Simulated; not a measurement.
With plane-wave PAW r²SCAN, ZrS$_{2}$ in the CdI2 type structure (P-3m1) relaxes to a = 3.691 Å, c = 6.099 Å. Zr has 6 nearest neighbours from 2.57 Å (octahedral); S has 3 nearest neighbours from 2.57 Å (trigonal pyramidal). Against the elements it lies at -1.80 eV/atom, with no fitted shifts.

The Kohn–Sham gap is 1.37 eV (indirect). The valence maximum lies on the K–Γ line, 78 % of the way from K and the conduction minimum at L (3 equivalent valleys).

Measured, for comparison: gap (eV) 1.70 [fundamental, indirect; temperature not stated; as given in Miłosz Rybak, Tomasz Woźniak, Magdalena Birowska et al., Nanomaterials (2022), arXiv:2210.12074] against 1.37 (no spin–orbit coupling); a (Å) 3.662 [temperature not stated; as given in Torbjörn Björkman, The Journal of Chemical Physics (2014), arXiv:1406.2436] against 3.691; c (Å) 5.805 [temperature not stated; as given in Torbjörn Björkman, The Journal of Chemical Physics (2014), arXiv:1406.2436] against 6.099. The calculation is for a static lattice.

Symmetry was held in the r²SCAN relaxation. The run is not spin-polarised. A crystal of weakly bound layers computed without a dispersion correction: the cell and the soft elastic constants depend strongly on that. The references are the lowest solids computed at this level, not always the standard phases. Spin–orbit coupling is left out wherever it is not named.

Potentials: the later of the program's two PAW sets.
